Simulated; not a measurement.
System: rock-salt RbCl. Method: r²SCANh (PAW).

Numerical settings: plane-wave cutoff 520 eV, 8×8×8 k mesh, Fermi–Dirac smearing 0.01 eV, scalar-relativistic PAW data made under PBE.

Equation-of-state points:

| V (Å³/atom) | E − E_lowest (meV/atom) | P (GPa) |
|---|---|---|
| 34.293 | 5.14 | 0.971 |
| 35.195 | 1.19 | 0.443 |
| 36.097 | 0.00 | -0.009 |
| 37.000 | 1.17 | -0.398 |
| 37.902 | 4.38 | -0.732 |

### Question
Estimate the bulk modulus from the pressures at 35.195 and 37.000 Å³/atom, and compare it with a fit to all energies.

### Answer
B = −V dP/dV. Between V = 35.195 and 37.000 Å³/atom, dP/dV = (-0.398 − (0.443))/(37.000 − 35.195) = -0.466 GPa per Å³/atom; at the midpoint 36.097 Å³/atom this gives B ≈ 16.8 GPa. The third-order Birch–Murnaghan fit gives V0 = 36.078 Å³/atom, B0 = 16.8 GPa, B′ = 5.0, which lies within 1 % of that estimate.

Measured, for comparison: bulk modulus 18.7 GPa (4 K, zero-point motion not removed; as tabulated in Doll and Stoll (1998), arXiv:cond-mat/9801031); equilibrium volume per atom 34.84 Å³/atom (low temperature, zero-point motion not removed; as tabulated in Doll and Stoll (1998), arXiv:cond-mat/9801031). Computed (rounded) less measured: bulk modulus -10 %, equilibrium volume per atom +3.6 %.

Computed values are for the static lattice.

The result took about 13 core-minutes (a rough figure).
